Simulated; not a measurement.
# The cluster SiGe₂− (doublet): single points with varied inputs

How do the results and run time of the cluster SiGe₂− (doublet) respond when the settings are drawn wide?

The runs use an electronic-structure code, Gaussian basis; the settings change from run to run.

**1. The relaxed structure**

An earlier PBE0-D4 in a triple-zeta def2 set relaxation fixed the geometry.

3 atoms, charge -1, spin multiplicity 2.

Atoms are counted from 1 here; the program's logs count them from 0.

Bond lengths: Si1–Ge2 2.309 Å, Si1–Ge3 2.309 Å. Angles: Ge2–Si1–Ge3 67.8°.

**2. wPBEh/def2-SVPD**

The input, in.yaml:

```yaml
crystal:
  periodic: [false, false, false]
  atoms:
    - {symbol: Si, position_ang: [1.273188, -0.098588, 0.034506]}
    - {symbol: Ge, position_ang: [-0.737237, -1.234267, 0.030675]}
    - {symbol: Ge, position_ang: [-0.535951, 1.332855, -0.065182]}
basis:
  gaussian: {orbitals: def2-SVPD}
total_charge: -1
magnetization: {spin_polarized: true, initial_magnetization: 1}
hamiltonian: {xc: {name: wPBEh}}
scf: {omitted_lower_state_checks: [starts]}
output: {forces: true}
```

The run is started by

```bash
$ dft run in.yaml --threads 4 --pin off --events-out ev --progress --plain --max-ram 3916MiB
```

The log of the run:

```text
Functional definition: wPBEh
  name "wPBEh"
  cite "Heyd, Scuseria & Ernzerhof, J. Chem. Phys. 118, 8207 (2003) doi:10.1063/1.1564060"
  cite "Krukau, Vydrov, Izmaylov & Scuseria, J. Chem. Phys. 125, 224106 (2006) doi:10.1063/1.2404663"
  cite "Heyd & Scuseria, J. Chem. Phys. 120, 7274 (2004) doi:10.1063/1.1668634"
  cite "Ernzerhof & Perdew, J. Chem. Phys. 109, 3313 (1998) doi:10.1063/1.476928"
  cite "Perdew, Burke & Ernzerhof, Phys. Rev. Lett. 77, 3865 (1996) doi:10.1103/PhysRevLett.77.3865"
  parent pbe
  parameter a = 0.25
  parameter omega = 0.11/bohr
  exchange = wpbe_x - a*pbe_x_sr(omega) + a*exact_x_sr(omega)
  correlation = pbe_c
these checks for a lower state are left out or cut short: starts
962 factors; integrals over basis functions are off by at most 5.0e-4 eV
66 factors; integrals over basis functions are off by at most 5.4e-6 eV
mean field evaluation 1: about -120880.1181 eV, gradient 1.5e1 eV
mean field evaluation 2: about -120879.8287 eV, gradient 1.7e1 eV
mean field evaluation 4: about -120880.5738 eV, gradient 7.0e-1 eV
mean field evaluation 8: about -120880.5835 eV, gradient 2.0e-2 eV
mean field evaluation 16: about -120880.5835 eV, gradient 2.0e-4 eV
mean field -120880.58349092 eV, -4442.2795074888 hartree, gradient 8.0e-6 eV, S^2 0.759445; 0 other end points of the search recorded, 0 dependent functions left out
the calculation of the forces begins
reference -120880.58352315 eV, -4442.2795086734 hartree; 40, 39 occupied and 60, 61 virtual orbitals, 962 factors
Total energy: -120880.58352315 eV, -4442.2795086734 hartree
Atom 0 at     1.273188    -0.098588     0.034506 Å, force     0.149252    -0.011164     0.004030 eV/Å
Atom 1 at    -0.737237    -1.234267     0.030675 Å, force    -0.083634    -0.105576     0.002129 eV/Å
Atom 2 at    -0.535951     1.332855    -0.065182 Å, force    -0.065618     0.116740    -0.006158 eV/Å
Dipole moment:    -0.254839     0.019747    -0.006907 e Å
Checks for a lower state left out: starts
```

It took 3.4 s on 4 threads of Arm Neoverse V1, shared host.

Largest force 0.150 eV/Å, ⟨S²⟩ 0.759.

**3. r2SCAN0/aug-cc-pVDZ**

Edit in.yaml of step 2 so:

```diff
@@ -7,7 +7,5 @@
 basis:
-  gaussian: {orbitals: def2-SVPD}
+  gaussian: {orbitals: aug-cc-pVDZ}
 total_charge: -1
 magnetization: {spin_polarized: true, initial_magnetization: 1}
-hamiltonian: {xc: {name: wPBEh}}
-scf: {omitted_lower_state_checks: [starts]}
-output: {forces: true}
+hamiltonian: {xc: {name: r2SCAN0}}
```

Launched as before.

The log of the run:

```text
Functional definition: r2SCAN0
  name "r2SCAN0"
  cite "Bursch, Neugebauer, Ehlert & Grimme, J. Chem. Phys. 156, 134105 (2022) doi:10.1063/5.0086040"
  cite "Furness, Kaplan, Ning, Perdew & Sun, J. Phys. Chem. Lett. 11, 8208 (2020) doi:10.1021/acs.jpclett.0c02405"
  cite "Furness, Kaplan, Ning, Perdew & Sun, J. Phys. Chem. Lett. 11, 9248 (2020) doi:10.1021/acs.jpclett.0c03077"
  parent r2scan
  parameter a = 0.25
  parameter k0 = 0.174
  parameter k1 = 0.065
  parameter a1 = 4.9479
  exchange = (1 - a)*r2scan_x(k0 = k0, k1 = k1, a1 = a1) + a*exact_x
  correlation = r2scan_c
1102 factors; integrals over basis functions are off by at most 5.5e-4 eV
mean field evaluation 1: about -120910.3611 eV, gradient 5.8e0 eV
mean field evaluation 2: about -120910.3662 eV, gradient 5.2e0 eV
mean field evaluation 4: about -120910.5970 eV, gradient 6.1e-1 eV
mean field evaluation 8: about -120910.6040 eV, gradient 2.8e-2 eV
mean field evaluation 16: about -120910.6041 eV, gradient 2.3e-4 eV
mean field evaluation 32: about -120909.6574 eV, gradient 3.9e0 eV
mean field -120910.60409916 eV, -4443.3827444929 hartree, gradient 1.4e-5 eV, S^2 0.768052; 6 other end points of the search recorded, 0 dependent functions left out
reference -120910.60414187 eV, -4443.3827460626 hartree; 40, 39 occupied and 59, 60 virtual orbitals, 1102 factors
Total energy: -120910.60414187 eV, -4443.3827460626 hartree
```

Run time: 13 s. Hardware: 4 threads of Arm Neoverse V1, shared host.

⟨S²⟩ 0.768.

**4. SPW92/def2-TZVP**

Options: charge -2, multiplicity 1, atoms shaken by 0.03 Å, finite nuclei.

The input, in.yaml:

```yaml
crystal:
  periodic: [false, false, false]
  atoms:
    - {symbol: Si, position_ang: [1.251770, -0.076362, 0.005607]}
    - {symbol: Ge, position_ang: [-0.726728, -1.240760, 0.003455]}
    - {symbol: Ge, position_ang: [-0.564784, 1.305420, -0.030578]}
basis:
  gaussian: {orbitals: def2-TZVP, nuclear_model: gaussian}
total_charge: -2
hamiltonian: {xc: {name: SPW92}}
```

The command is unchanged.

The log of the run:

```text
Functional definition: SPW92
  name "SPW92"
  cite "Dirac, Proc. Camb. Phil. Soc. 26, 376 (1930) doi:10.1017/S0305004100016108"
  cite "Slater, Phys. Rev. 81, 385 (1951) doi:10.1103/PhysRev.81.385"
  cite "Perdew & Wang, Phys. Rev. B 45, 13244 (1992) doi:10.1103/PhysRevB.45.13244"
  exchange = slater_x
  correlation = pw_c
968 factors; their error is unknown
mean field evaluation 1: about -120705.0292 eV, gradient 5.7e1 eV
mean field evaluation 2: about -120699.3230 eV, gradient 8.8e1 eV
mean field evaluation 4: about -120708.1945 eV, gradient 5.9e0 eV
mean field evaluation 8: about -120708.3534 eV, gradient 3.1e-2 eV
mean field evaluation 16: about -120703.9979 eV, gradient 1.3e1 eV
mean field -120708.32836768 eV, -4435.9492484685 hartree, gradient 3.5e-5 eV, S^2 0.000000; 3 other end points of the search recorded, 0 dependent functions left out
reference -120708.32839026 eV, -4435.9492492984 hartree; 40, 40 occupied and 93, 93 virtual orbitals, 968 factors
Total energy: -120708.32839026 eV, -4435.9492492984 hartree
```

Run time: 1.1 s. Hardware: 4 threads of Arm Neoverse V1, shared host.

**5. All runs side by side**

```
              level  charge  multiplicity  geometry  functions  energy (eV)   time
    wPBEh/def2-SVPD      -1             2   relaxed        100  -120880.584  3.4 s
r2SCAN0/aug-cc-pVDZ      -1             2   relaxed         99  -120910.604   13 s
    SPW92/def2-TZVP      -2             1    shaken        133  -120708.328  1.1 s
```

**6. Summary of results**

```
                                         quantity                      value
                                             runs                          3
                                         quickest     SPW92/def2-TZVP, 1.1 s
                                          slowest  r2SCAN0/aug-cc-pVDZ, 13 s
spread of total energies, same state and geometry                    30.0 eV
```

**Reading.** r2SCAN0/aug-cc-pVDZ took 11 times as long as SPW92/def2-TZVP. The jobs differ in tasks and options as well as level. At the PBE0-D4/def2-TZVPD geometry and in the same state, runs without warnings or point charges leave forces up to 0.15 eV/Å (wPBEh/def2-SVPD).
